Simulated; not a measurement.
SnO2: computed property card

SnO2:
```
SnO2
1.0
    4.75474     0.00000     0.00000
    0.00000     4.75474     0.00000
    0.00000     0.00000     3.18807
Sn O
2 4
Direct
  0.50000   0.50000   0.50000
  0.00000   0.00000   0.00000
  0.19386   0.80614   0.50000
  0.80614   0.19386   0.50000
  0.69386   0.69386   0.00000
  0.30614   0.30614   0.00000
```

Space group P4_2/mnm (No. 136), rutile; conventional cell a = b = 4.7547 Å, c = 3.1881 Å, α = β = γ = 90.00°.

Method: HSE06 (plane waves, PAW). Geometry: relaxed at this level of theory. Other levels are named where they apply.

Cell and energy:

```yaml
volume_per_atom: 12.01 Å³
density: 6.94 g/cm³
```

Electronic structure:

```yaml
band_gap: 2.93 eV (direct)
valence_band_maximum: at Γ
conduction_band_minimum: at Γ
Gap with spin–orbit coupling: 2.94 eV (at the special points and the edges found without it)
```

Mechanics:

```yaml
Bulk modulus (Birch–Murnaghan fit): 203 GPa
Pressure derivative B′: 5.3
```

Charges:

```yaml
bader_charges: Sn +2.63, O -1.31 e
```

Measured values beside these (the calculation is for a static lattice, so differences also hold thermal and zero-point effects unless the basis says static lattice):

| quantity | measured | HSE06 | basis and source |
|---|---|---|---|
| a (Å) | 4.737 | 4.755 | room temperature; as given in Zenji Hiroi, Progress in Solid State Chemistry (2015), arXiv:1503.02262 |
| c (Å) | 3.186 | 3.188 | room temperature; as given in Zenji Hiroi, Progress in Solid State Chemistry (2015), arXiv:1503.02262 |

The HSE06 relaxation kept the symmetry of its start. The hybrid was solved on a coarse mesh, the path and, where they were found, the r²SCAN edge points; its band edges are the extreme levels among these. Scalar-relativistic: spin–orbit coupling is off unless named, which matters more the heavier the elements.

Potentials: the earlier of the program's two PAW sets. The files were generated under PBE; for other functionals the program regenerates the frozen cores, and for LDA and PBEsol the local potential too.
